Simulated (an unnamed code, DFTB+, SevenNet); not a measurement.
## Ladder of methods for the lattice parameter a of fcc Ag

Reference value: 4.062 Å (measured, static lattice: zero-point anharmonic expansion removed, our sources range from 4.056 to 4.063; as tabulated in Mejia-Rodriguez and Trickey (2018), arXiv:1807.09216).

Problem. Put these levels in order of the lattice parameter a that they give for fcc Ag, smallest first: GFN1-xTB as cut by DFTB+, Hartree–Fock (unnamed code), PBE (unnamed code), SevenNet-0, r²SCAN+rVV10 (unnamed code).

Solution. r²SCAN+rVV10 (4.076 Å), PBE (4.147 Å), SevenNet-0 (4.167 Å), GFN1-xTB as cut by DFTB+ (4.202 Å), Hartree–Fock (4.466 Å)

Errors against the reference: GFN1-xTB as cut by DFTB+ +3.45 %, SevenNet-0 +2.58 %, PBE +2.09 %, r²SCAN+rVV10 +0.34 %, Hartree–Fock +9.95 %.

GFN1-xTB as cut by DFTB+: the method was fitted mainly to molecules. GFN1-xTB as cut by DFTB+: codes differ in how they cut the long-range tail of xTB's charge interaction in a crystal, so the value belongs to this code. Hartree–Fock: the method leaves out electron correlation, which adds much to the binding of silver, so the lattice comes out far too large. Cutoffs and k meshes differ between the levels. The unnamed code's density-functional and Hartree–Fock values are scalar-relativistic unless marked +SOC, with PAW data made under PBE.

Machine-learned potentials (SevenNet-0) are trained on DFT data: a solid inside that data is no test of them.

Differences are worked out from the printed values.
